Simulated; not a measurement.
InAs (zinc blende): measured values beside static-lattice DFT from the program (plane waves, PAW), each functional on its own relaxed cell.

Basis and source of the measured values:
- a, V: static lattice; 0 K; static lattice: zero-point anharmonic expansion removed; as given in Daniel Mejia-Rodriguez, S. B. Trickey, Physical review. B. (2018), arXiv:1807.09216
- gap: E0, Γ; static lattice; as given in arXiv:2302.06325
- ΔH_f: room temperature; 298 K; as given in Yubo Zhang, Daniil A. Kitchaev, Julia Yang et al., npj Computational Materials (2018), doi:10.1038/s41524-018-0065-z

```csv
quantity,measured,PBE,r²SCAN
a (Å),…,6.187,6.108
V (Å³/atom),…,29.60,28.48
gap (eV),…,0.00,0.08
ΔH_f (eV/atom),…,-0.24,–
```

### Question
Complete the blanks.

### Answer

- a (Å), measured: 6.047
- V (Å³/atom), measured: 27.64
- gap (eV), measured: 0.44
- ΔH_f (eV/atom), measured: -0.31

Errors where the measurement is reduced to the static lattice: a: PBE 2.3 %, r²SCAN 1.0 %; V: PBE 7.1 %, r²SCAN 3.0 %; gap: PBE -100.0 %, r²SCAN -81.2 %.

Where the basis is not the static lattice, differences also hold thermal and zero-point effects, which the calculations leave out.

All cells were relaxed under the symmetry of their starts (and spin orders); stability against distortions was not tested throughout. Spin–orbit coupling is left out wherever it is not named.

Potentials: the earlier of the program's two PAW sets. The files were generated under PBE; for other functionals the program regenerates the frozen cores, and for LDA and PBEsol the local potential too.

The program is a plane-wave DFT code.

Formation energies count from the lowest solids of the elements computed at the same level, not from gases.
